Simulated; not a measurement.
**bcc Nb**

Method: PBE (plane waves, PAW).

Numerical settings: plane-wave cutoff 500 eV, 4×4×4 k mesh, Fermi–Dirac smearing 0.1 eV, cell of 54 sites, scalar-relativistic PAW data made under PBE.

Cell: relaxed at this level.

```json
{
  "vacancy_formation_energy": "2.81 eV",
  "vacancy_formation_energy_before_relaxation": "3.05 eV"
}
```

Measured, for comparison: vacancy formation energy 2.65 ± 0.3 eV (not corrected to a static lattice, monovacancy, our sources range from 2.65 to 2.83; as tabulated in Mehl and Papaconstantopoulos (1996), arXiv:mtrl-th/9602003). Computed (rounded) less measured: vacancy formation energy +0.16 eV (inside the range of the sources held).

Note: energies are extrapolated to zero smearing, and mesh and cell size move such values by some hundredths of an eV or more.

Computed values are for the static lattice.

The result took roughly 50 core-minutes.
